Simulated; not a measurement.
In plane-wave PAW PBEsol, V in the bcc (W type) structure (Im-3m) relaxes to a = 2.958 Å.

Electronic character: metallic (no gap). The magnetic state found is non-magnetic (starting moments vanished).

Measured, for comparison: a (Å) 3.021 [static lattice; 0 K; as given in Daniel Mejia-Rodriguez, S. B. Trickey, Physical review. B. (2018), arXiv:1807.09216] against 2.958. The calculation is for a static lattice.

The PBEsol relaxation kept the symmetry of its start. The workflow began spin-polarised and lost its moments.

Potentials: the later of the program's two PAW sets.
